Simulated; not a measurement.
**BPH2+ (doublet): correlated methods under varied settings**

What do other methods and options give for BPH2+ (doublet) at this geometry, and how long do they take?

Program: an electronic-structure code, Gaussian basis. Level of theory: the settings change from run to run. These are calculated values, not measurements.

28 further runs of the same task are left out: 3 for a known fault of the program, 13 that didn't finish, 12 set aside as unsound or not needed.

## (1) What is computed

The geometry is a PBE0/def2-TZVP stationary point (not a proven minimum) of the parent state, kept for this charge and spin.

4 atoms, charge 1, spin multiplicity 2.

Atoms are counted from 1 here; the program's logs count them from 0.

Bond lengths: B1–P2 1.888 Å, B1–H3 1.197 Å, B1–H4 1.197 Å. Angles: P2–B1–H3 120.5°, P2–B1–H4 120.5°, H3–B1–H4 119.0°.

Geometry (Å):

| atom | x (Å) | y (Å) | z (Å) |
| --- | --- | --- | --- |
| B1 | 0.00000 | 0.00000 | 1.30699 |
| P2 | 0.00000 | 0.00000 | -0.58078 |
| H3 | 0.00000 | 1.03180 | 1.91437 |
| H4 | 0.00000 | -1.03180 | 1.91437 |

## (2) HF/6-31G

in.yaml reads:

```yaml
crystal:
  periodic: [false, false, false]
  atoms:
    - {symbol: B, position_ang: [0.000000, 0.000000, 1.306995]}
    - {symbol: P, position_ang: [0.000000, 0.000000, -0.580784]}
    - {symbol: H, position_ang: [0.000000, 1.031797, 1.914372]}
    - {symbol: H, position_ang: [0.000000, -1.031797, 1.914372]}
basis:
  gaussian: {orbitals: 6-31G}
total_charge: 1
magnetization: {spin_polarized: false, initial_magnetization: 1}
hamiltonian: {xc: hf, pseudopotentials: {relativity: none}}
accuracy: high
output: {orbitals: {seedname: orbitals}}
```

Command:

```console
$ dft run in.yaml --threads 1 --pin off --events-out ev --progress --plain --max-ram 2393MiB
```

What it wrote:

```text
Functional definition: HF
  name "HF"
  cite "Fock, Z. Phys. 61, 126 (1930) doi:10.1007/BF01340294"
  parent pbe
  exchange = exact_x
  correlation = 0
585 factors; integrals over basis functions are off by at most 3.2e-9 eV
mean field evaluation 1: about -9962.2173 eV, gradient 1.4e1 eV
mean field evaluation 2: about -9962.2169 eV, gradient 1.4e1 eV
mean field evaluation 4: about -9963.5248 eV, gradient 1.6e0 eV
mean field evaluation 8: about -9963.5657 eV, gradient 1.6e-4 eV
mean field evaluation 16: about -9963.1579 eV, gradient 1.4e0 eV
mean field evaluation 32: about -9963.5466 eV, gradient 1.5e0 eV
mean field -9963.56574102 eV, -366.1542874351 hartree, gradient 2.7e-8 eV, S^2 0.750000; 3 other end points of the search recorded, 0 dependent functions left out
reference -9963.56574102 eV, -366.1542874351 hartree; 11, 10 occupied and 15, 16 virtual orbitals, 585 factors
Total energy: -9963.56574102 eV, -366.1542874351 hartree
```

Run time: 2 s. Hardware: 1 thread of Intel Xeon at 2.50GHz, shared host.

## (3) CASSCF(1,2)/cc-pVDZ

Changes to in.yaml since step 2:

```diff
@@ -8,7 +8,5 @@
 basis:
-  gaussian: {orbitals: 6-31G}
+  gaussian: {orbitals: cc-pVDZ, point_charges: [{charge: 0.50, position_ang: [2.948, -0.491, -0.252]}]}
 total_charge: 1
 magnetization: {spin_polarized: false, initial_magnetization: 1}
-hamiltonian: {xc: hf, pseudopotentials: {relativity: none}}
-accuracy: high
-output: {orbitals: {seedname: orbitals}}
+correlation: {active_space: {window: {electrons: 1, orbitals: 2}}}
```

Same command.

What it wrote:

```text
Functional definition: HF
  name "HF"
  cite "Fock, Z. Phys. 61, 126 (1930) doi:10.1007/BF01340294"
  parent pbe
  exchange = exact_x
  correlation = 0
409 factors; integrals over basis functions are off by at most 8.1e-4 eV
mean field evaluation 1: about -9960.9216 eV, gradient 1.7e1 eV
mean field evaluation 2: about -9960.9731 eV, gradient 1.7e1 eV
mean field evaluation 4: about -9962.6375 eV, gradient 1.9e0 eV
mean field evaluation 8: about -9962.6901 eV, gradient 1.3e-1 eV
mean field evaluation 16: about -9962.6031 eV, gradient 1.2e0 eV
mean field -9962.69040323 eV, -366.1221193647 hartree, gradient 3.2e-6 eV, S^2 0.750000; 3 other end points of the search recorded, 0 dependent functions left out
reference -9962.69040323 eV, -366.1221193647 hartree; 11, 10 occupied and 31, 32 virtual orbitals, 409 factors
state -9962.69040323 eV, -366.1221193647 hartree
Total energy: -9962.69040323 eV, -366.1221193647 hartree
```

It took 2.9 s on 1 thread of Intel Xeon at 2.50GHz, shared host.

From the report: 2 determinants; active occupations 1.00, 0.00. With so small a space the active step adds no correlation: the energy is the mean field's.

## (4) CISD/6-31G

in.yaml reads:

```yaml
crystal:
  periodic: [false, false, false]
  atoms:
    - {symbol: B, position_ang: [0.000000, 0.000000, 1.306995]}
    - {symbol: P, position_ang: [0.000000, 0.000000, -0.580784]}
    - {symbol: H, position_ang: [0.000000, 1.031797, 1.914372]}
    - {symbol: H, position_ang: [0.000000, -1.031797, 1.914372]}
basis:
  gaussian: {orbitals: 6-31G}
total_charge: 1
magnetization: {spin_polarized: false, initial_magnetization: 1}
correlation: {active_space: {ras: {orbitals: [4, 1, 15], electrons: 9, max_holes: 2, max_particles: 2}, fixed_orbitals: true}}
accuracy: high
scf: {lower_state_search: off}
```

Launched as before.

What it wrote:

```text
Functional definition: HF
  name "HF"
  cite "Fock, Z. Phys. 61, 126 (1930) doi:10.1007/BF01340294"
  parent pbe
  exchange = exact_x
  correlation = 0
these checks for a lower state are left out or cut short: stability, starts, cluster_reference, orbital_swaps, neighbouring_geometries, increment
585 factors; integrals over basis functions are off by at most 3.2e-9 eV
mean field evaluation 1: about -9962.2173 eV, gradient 1.4e1 eV
mean field evaluation 2: about -9962.2169 eV, gradient 1.4e1 eV
mean field evaluation 4: about -9963.5248 eV, gradient 1.6e0 eV
mean field evaluation 8: about -9963.5657 eV, gradient 1.6e-4 eV
mean field -9963.56574102 eV, -366.1542874351 hartree, gradient 2.7e-8 eV, S^2 0.750000; 0 other end points of the search recorded, 0 dependent functions left out
reference -9963.56574102 eV, -366.1542874351 hartree; 11, 10 occupied and 15, 16 virtual orbitals, 585 factors
state -9966.28321341 eV, -366.2541527034 hartree
Total energy: -9966.28321341 eV, -366.2541527034 hartree
Checks for a lower state left out: stability, starts, cluster_reference, orbital_swaps, neighbouring_geometries, increment
```

Wall time 2.4 s (1 thread of Intel Xeon at 2.50GHz, shared host).

From the report: 3,028 determinants.

## (5) CCSD(T) on UHF/cc-pVDZ

in.yaml reads:

```yaml
crystal:
  periodic: [false, false, false]
  atoms:
    - {symbol: B, position_ang: [0.000000, 0.000000, 1.306995]}
    - {symbol: P, position_ang: [0.000000, 0.000000, -0.580784]}
    - {symbol: H, position_ang: [0.000000, 1.031797, 1.914372]}
    - {symbol: H, position_ang: [0.000000, -1.031797, 1.914372]}
basis:
  gaussian: {orbitals: cc-pVDZ}
total_charge: 1
magnetization: {spin_polarized: true, initial_magnetization: 1}
correlation: {method: ccsd_t, electrons: outside_noble_gas}
accuracy: high
output: {forces: true}
```

Same command.

What it wrote:

```text
Functional definition: HF
  name "HF"
  cite "Fock, Z. Phys. 61, 126 (1930) doi:10.1007/BF01340294"
  parent pbe
  exchange = exact_x
  correlation = 0
892 factors; integrals over basis functions are off by at most 3.4e-9 eV
mean field evaluation 1: about -9963.1430 eV, gradient 1.3e1 eV
mean field evaluation 2: about -9963.1926 eV, gradient 1.3e1 eV
mean field evaluation 4: about -9964.9421 eV, gradient 1.9e0 eV
mean field evaluation 8: about -9965.0393 eV, gradient 1.3e-3 eV
mean field evaluation 16: about -9965.0577 eV, gradient 3.4e-1 eV
mean field evaluation 32: about -9964.9905 eV, gradient 1.7e-1 eV
mean field evaluation 64: about -9965.0393 eV, gradient 1.8e-8 eV
mean field evaluation 96: about -9965.0598 eV, gradient 1.5e-1 eV
mean field evaluation 128: about -9964.2200 eV, gradient 6.5e-5 eV
mean field evaluation 160: about -9963.6505 eV, gradient 3.7e-1 eV
mean field evaluation 192: about -9963.6190 eV, gradient 1.3e0 eV
mean field evaluation 224: about -9962.9751 eV, gradient 9.1e-4 eV
mean field evaluation 256: about -9960.9119 eV, gradient 5.4e0 eV
mean field evaluation 288: about -9964.2200 eV, gradient 3.6e-2 eV
mean field evaluation 320: about -9963.5283 eV, gradient 1.2e-3 eV
mean field evaluation 352: about -9961.0622 eV, gradient 2.7e0 eV
mean field evaluation 384: about -9958.8312 eV, gradient 1.4e1 eV
mean field evaluation 416: about -9963.5279 eV, gradient 1.2e-1 eV
mean field evaluation 448: about -9962.9751 eV, gradient 5.5e-3 eV
mean field evaluation 480: about -9961.4994 eV, gradient 5.0e0 eV
mean field evaluation 512: about -9961.3395 eV, gradient 1.3e-2 eV
mean field evaluation 544: about -9963.4556 eV, gradient 3.2e0 eV
mean field evaluation 576: about -9960.8914 eV, gradient 1.3e-1 eV
mean field evaluation 608: about -9962.9574 eV, gradient 8.1e-1 eV
mean field evaluation 640: about -9959.0380 eV, gradient 4.1e-1 eV
mean field -9965.06027632 eV, -366.2092105944 hartree, gradient 1.7e-8 eV, S^2 0.960331; 16 other end points of the search recorded, 0 dependent functions left out
determinant -9965.06027632 eV, -366.2092105944 hartree, with singles and doubles -9970.07046349 eV, -366.3933315769 hartree
determinant -9964.22002839 eV, -366.1783320525 hartree, with singles and doubles -9969.16987272 eV, -366.3602354762 hartree
determinant -9963.65524536 eV, -366.1575766590 hartree, with singles and doubles -9968.35118154 eV, -366.3301491305 hartree
determinant -9963.62707153 eV, -366.1565412897 hartree, with singles and doubles -9968.38473289 eV, -366.3313821197 hartree
determinant -9963.52833969 eV, -366.1529129617 hartree, with singles and doubles -9968.33698494 eV, -366.3296274152 hartree
determinant -9962.97511227 eV, -366.1325822289 hartree, with singles and doubles -9968.27077920 eV, -366.3271943991 hartree
determinant -9965.03934144 eV, -366.2084412517 hartree, with singles and doubles -9970.11143961 eV, -366.3948374212 hartree
determinant -9965.06027632 eV, -366.2092105944 hartree, with singles and doubles -9970.10510214 eV, -366.3946045236 hartree
determinant -9965.03934144 eV, -366.2084412517 hartree, with singles and doubles -9970.11177595 eV, -366.3948497816 hartree
6 core orbitals not correlated: weight in the atoms' cores, before any rotation towards them, 1.000 or more for the frozen orbitals, at most 0.000 for the correlated occupied ones
reference -9965.03934144 eV, -366.2084412517 hartree; 5, 4 occupied and 31, 32 virtual orbitals, 892 factors
second order -3.97968274 eV of doubles, -0.00000000 eV of singles
cycle   1  -5.07243129 eV  change    3.2e-6 eV  update   2.2e-6
cycle   2  -5.07242845 eV  change    2.8e-6 eV  update   1.5e-6
cycle   3  -5.07242915 eV  change   -6.9e-7 eV  update   5.3e-7
cycle   4  -5.07243001 eV  change   -8.6e-7 eV  update   2.7e-7
cycle   5  -5.07242997 eV  change    4.4e-8 eV  update   9.8e-8
cycle   6  -5.07242998 eV  change   -9.3e-9 eV  update   4.5e-8
cycle   7  -5.07242994 eV  change    3.7e-8 eV  update   2.9e-8
cycle   8  -5.07242999 eV  change   -4.6e-8 eV  update   1.2e-7
cycle   9  -5.07243005 eV  change   -6.4e-8 eV  update   5.7e-8
cycle  10  -5.07243007 eV  change   -1.5e-8 eV  update   2.5e-8
cycle  11  -5.07243007 eV  change   -5.5e-9 eV  update   8.8e-9
cycle  12  -5.07243007 eV  change   -1.9e-9 eV  update   2.4e-9
cycle  13  -5.07243007 eV  change  -6.0e-10 eV  update  6.9e-10
perturbative correction -0.14493983 eV, -0.0053264406 hartree
the calculation of the forces begins
Total energy: -9970.25671135 eV, -366.4001760593 hartree
Atom 0 at     0.000000     0.000000     1.306995 Å, force     0.000000    -0.000000    -0.184493 eV/Å
Atom 1 at     0.000000     0.000000    -0.580784 Å, force    -0.000000     0.000000     0.100628 eV/Å
Atom 2 at     0.000000     1.031797     1.914372 Å, force     0.000000     0.418752     0.041932 eV/Å
Atom 3 at     0.000000    -1.031797     1.914372 Å, force    -0.000000    -0.418752     0.041932 eV/Å
Dipole moment:     0.000000     0.000000     0.024910 e Å
```

Run time: 39 s. Hardware: 1 thread of Intel Xeon at 2.50GHz, shared host.

From the report: ⟨S²⟩ of the determinant 0.761 (pure doublet: 0.75); correlation -5.2174 eV; T1 0.026; largest double amplitude 0.07.

## (6) CCSDT on UHF/cc-pVDZ

Changes to in.yaml since step 5:

```diff
@@ -11,4 +11,2 @@
 magnetization: {spin_polarized: true, initial_magnetization: 1}
-correlation: {method: ccsd_t, electrons: outside_noble_gas}
-accuracy: high
-output: {forces: true}
+correlation: {method: ccsdt, electrons: outside_noble_gas}
```

The command is unchanged.

What it wrote:

```text
Functional definition: HF
  name "HF"
  cite "Fock, Z. Phys. 61, 126 (1930) doi:10.1007/BF01340294"
  parent pbe
  exchange = exact_x
  correlation = 0
778 factors; integrals over basis functions are off by at most 2.2e-7 eV
mean field evaluation 1: about -9963.1453 eV, gradient 1.3e1 eV
mean field evaluation 2: about -9963.1935 eV, gradient 1.3e1 eV
mean field evaluation 4: about -9964.9419 eV, gradient 1.8e0 eV
mean field evaluation 8: about -9965.0393 eV, gradient 1.3e-3 eV
mean field evaluation 16: about -9965.0582 eV, gradient 3.6e-1 eV
mean field evaluation 32: about -9965.0393 eV, gradient 2.4e-2 eV
mean field evaluation 64: about -9964.3038 eV, gradient 5.9e-1 eV
mean field evaluation 96: about -9964.9819 eV, gradient 2.4e0 eV
mean field evaluation 128: about -9964.1851 eV, gradient 6.7e-1 eV
mean field evaluation 160: about -9963.6005 eV, gradient 7.1e-1 eV
mean field evaluation 192: about -9962.6272 eV, gradient 3.3e0 eV
mean field evaluation 224: about -9960.8825 eV, gradient 1.3e-1 eV
mean field evaluation 256: about -9961.3395 eV, gradient 1.3e-3 eV
mean field evaluation 288: about -9963.6271 eV, gradient 3.7e-3 eV
mean field evaluation 320: about -9962.8510 eV, gradient 2.2e0 eV
mean field evaluation 352: about -9961.3394 eV, gradient 1.7e-2 eV
mean field evaluation 384: about -9963.6525 eV, gradient 3.2e-1 eV
mean field evaluation 416: about -9963.6271 eV, gradient 8.4e-4 eV
mean field evaluation 448: about -9960.7082 eV, gradient 5.2e-2 eV
mean field evaluation 480: about -9960.8782 eV, gradient 1.3e-1 eV
mean field evaluation 512: about -9965.0313 eV, gradient 3.3e-1 eV
mean field evaluation 544: about -9963.6271 eV, gradient 2.1e-3 eV
mean field evaluation 576: about -9960.6846 eV, gradient 7.8e0 eV
mean field evaluation 608: about -9961.3395 eV, gradient 4.4e-3 eV
mean field evaluation 640: about -9962.9751 eV, gradient 3.8e-4 eV
mean field -9965.06027629 eV, -366.2092105933 hartree, gradient 2.0e-6 eV, S^2 0.960331; 16 other end points of the search recorded, 0 dependent functions left out
determinant -9965.06027629 eV, -366.2092105933 hartree, with singles and doubles -9970.07046318 eV, -366.3933315653 hartree
determinant -9964.22002837 eV, -366.1783320516 hartree, with singles and doubles -9969.16987295 eV, -366.3602354847 hartree
determinant -9963.65524534 eV, -366.1575766580 hartree, with singles and doubles -9968.35118138 eV, -366.3301491245 hartree
determinant -9963.62707149 eV, -366.1565412883 hartree, with singles and doubles -9968.38473507 eV, -366.3313822000 hartree
determinant -9963.52833967 eV, -366.1529129607 hartree, with singles and doubles -9968.33698391 eV, -366.3296273774 hartree
determinant -9962.97511228 eV, -366.1325822292 hartree, with singles and doubles -9968.27077763 eV, -366.3271943412 hartree
determinant -9965.03934141 eV, -366.2084412506 hartree, with singles and doubles -9970.11144001 eV, -366.3948374361 hartree
determinant -9965.06027629 eV, -366.2092105933 hartree, with singles and doubles -9970.10510197 eV, -366.3946045175 hartree
determinant -9965.03934141 eV, -366.2084412506 hartree, with singles and doubles -9970.11177619 eV, -366.3948497905 hartree
6 core orbitals not correlated: weight in the atoms' cores, before any rotation towards them, 1.000 or more for the frozen orbitals, at most 0.000 for the correlated occupied ones
reference -9965.03934141 eV, -366.2084412506 hartree; 5, 4 occupied and 31, 32 virtual orbitals, 778 factors
second order -3.97968272 eV of doubles, -0.00000000 eV of singles
cycle   1  -4.72000554 eV  change   -7.4e-1 eV  update   8.3e-2
cycle   2  -5.11762992 eV  change   -4.0e-1 eV  update   3.9e-2
cycle   3  -5.23562547 eV  change   -1.2e-1 eV  update   2.5e-2
cycle   4  -5.24742228 eV  change   -1.2e-2 eV  update   1.3e-2
cycle   5  -5.25100508 eV  change   -3.6e-3 eV  update   7.5e-3
cycle   6  -5.25483940 eV  change   -3.8e-3 eV  update   3.7e-3
cycle   7  -5.25464859 eV  change    1.9e-4 eV  update   1.3e-3
cycle   8  -5.25543557 eV  change   -7.9e-4 eV  update   6.7e-4
cycle   9  -5.25599240 eV  change   -5.6e-4 eV  update   3.6e-4
cycle  10  -5.25561004 eV  change    3.8e-4 eV  update   2.1e-4
cycle  11  -5.25560002 eV  change    1.0e-5 eV  update   1.3e-4
cycle  12  -5.25570103 eV  change   -1.0e-4 eV  update   6.9e-5
cycle  13  -5.25579588 eV  change   -9.5e-5 eV  update   3.8e-5
cycle  14  -5.25581046 eV  change   -1.5e-5 eV  update   1.8e-5
cycle  15  -5.25578984 eV  change    2.1e-5 eV  update   1.1e-5
cycle  16  -5.25577816 eV  change    1.2e-5 eV  update   5.9e-6
cycle  17  -5.25577676 eV  change    1.4e-6 eV  update   3.2e-6
cycle  18  -5.25577908 eV  change   -2.3e-6 eV  update   1.8e-6
cycle  19  -5.25578170 eV  change   -2.6e-6 eV  update   9.9e-7
cycle  20  -5.25578274 eV  change   -1.0e-6 eV  update   5.3e-7
Total energy: -9970.29512415 eV, -366.4015877039 hartree
```

Run time: 42 s. Hardware: 1 thread of Intel Xeon at 2.50GHz, shared host.

From the report: ⟨S²⟩ of the determinant 0.761 (pure doublet: 0.75); correlation -5.2558 eV; T1 0.030; largest double amplitude 0.07.

## (7) All runs side by side

Where basis and cores are those of an earlier UCCSDT(Q)/cc-pVDZ run (-9970.3038 eV), and the state is the same kind, the miss against it is given.

| level | correlated | functions | energy (eV) | from UCCSDT(Q) (meV) | time |
| --- | --- | --- | --- | --- | --- |
| HF/6-31G |  | 26 | -9963.5657 |  | 2 s |
| CASSCF(1,2)/cc-pVDZ (beside a point charge) |  | 42 | -9962.6904 |  | 2.9 s |
| CISD/6-31G | outside noble gas | 26 | -9966.2832 |  | 2.4 s |
| CCSD(T) on UHF/cc-pVDZ | outside noble gas | 42 | -9970.2567 | 47.0 | 39 s |
| CCSDT on UHF/cc-pVDZ | outside noble gas | 42 | -9970.2951 | 8.6 | 42 s |

## (8) Outcome

```
quantity                       value
    runs                           5
quickest               HF/6-31G, 2 s
 slowest  CCSDT on UHF/cc-pVDZ, 42 s
```

Total energies in different bases, with other cores or another treatment of relativity can't be set against each other. CCSDT on UHF/cc-pVDZ took 21 times as long as HF/6-31G; the jobs differ in more than the method. Among the correlated runs with a miss given, it spans +9 to +47 meV.
